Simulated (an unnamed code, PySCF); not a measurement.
A calculation on zinc-blende GaP returned lattice constant a 5.446 Å, bulk modulus 83.8 GPa.

For reference: lattice constant a 5.439 Å (measured, static lattice: zero-point anharmonic expansion removed; as tabulated in Mejia-Rodriguez and Trickey (2018), arXiv:1807.09216); bulk modulus 89.6 GPa (measured, 0 K value with the zero-point phonon effect removed; as tabulated in Mejia-Rodriguez and Trickey (2018), arXiv:1807.09216).

Task: Which level of theory produced these numbers?
(A) LDA (unnamed code)
(B) PBE (unnamed code)
(C) PBE-D3(BJ) (unnamed code)
(D) MP2 (PySCF, Ga 3d shell left out of the correlation)

Result: C, PBE-D3(BJ) (unnamed code)

The others give: PBE 5.506 Å, 76.7 GPa; MP2 5.493 Å, 90.4 GPa; LDA 5.391 Å, 90.0 GPa.

Unless a cell is named, each level is at its own relaxed cell (LDA 19.59, MP2 20.71, PBE 20.87, PBE-D3(BJ) 20.19 Å³/atom).

The unnamed code's density-functional and Hartree–Fock values are scalar-relativistic unless marked +SOC, with PAW data made under PBE.
